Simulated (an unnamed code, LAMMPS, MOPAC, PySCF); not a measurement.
**Bulk modulus of cubic BN: levels of theory against measurement**

Reference value: 410 GPa (measured, 0 K value with the zero-point phonon effect removed, our sources range from 388 to 410; as tabulated in Mejia-Rodriguez and Trickey (2018), arXiv:1807.09216).

What do ExTeP BN.extep, MNDO semi-empirical Hartree-Fock (MOPAC), LDA, PBE, PBEsol, PBEsol-D3(BJ), rVV10, r²SCAN, HSE06-D3(BJ), Hartree–Fock, MP2, CCSD(T) give, and how far is each from the reference?


| level (code) | value (GPa) | cell (Å³/atom) | error (%) |
|---|---|---|---|
| ExTeP BN.extep (LAMMPS) | 402 | 5.63 | -2.0 |
| MNDO semi-empirical Hartree-Fock (MOPAC) | 715 | 6.28 | +74 |
| LDA (unnamed code) | 403 | 5.74 | -1.7 |
| PBE (unnamed code) | 372 | 5.95 | -9.3 |
| PBEsol (unnamed code) | 386 | 5.86 | -5.9 |
| PBEsol-D3(BJ) (unnamed code) | 393 | 5.80 | -4.1 |
| rVV10 (unnamed code) | 363 | 6.02 | -11.5 |
| r²SCAN (unnamed code) | 392 | 5.88 | -4.4 |
| HSE06-D3(BJ) (unnamed code) | 413 | 5.74 | +0.7 |
| Hartree–Fock (unnamed code) | 431 | 5.83 | +5.1 |
| MP2 (PySCF) | 399 ± 10 | 5.81 | -2.7 |
| CCSD(T) (PySCF) | 392 ± 10 | 5.84 | -4.4 |

Once the reference is moved by up to 5.3 % (a margin picked here for doubts on the reference and the settings) and values within 1.7 % count as equal, the nearest can be HSE06-D3(BJ) (+0.7 %), LDA (-1.7 %), ExTeP BN.extep (-2.0 %), MP2 (-2.7 %), PBEsol-D3(BJ) (-4.1 %), r²SCAN (-4.4 %), CCSD(T) (-4.4 %), Hartree–Fock (+5.1 %) or PBEsol (-5.9 %). Among them MNDO semi-empirical Hartree-Fock (MOPAC) (+74 %) misses by most.

A ± on a computed value is a rough bar: the spread of its extrapolation, a floor set from checks against published values, or a statistical error. MNDO semi-empirical Hartree-Fock (MOPAC): the method was fitted mainly to molecules. MNDO semi-empirical Hartree-Fock (MOPAC): the run uses a supercell at the zone centre in place of a k mesh. Each level is taken at its own relaxed cell. Cutoffs and k meshes differ between the levels. The unnamed code's density-functional and Hartree–Fock values are scalar-relativistic unless marked +SOC, with PAW data made under PBE.

Empirical potentials (ExTeP BN.extep) are fitted to chosen data: where that held the value shown, agreement is built in, and what lay outside the fit can be far off.

Differences are worked out from the printed values.

The unnamed code is a program for electronic structure.
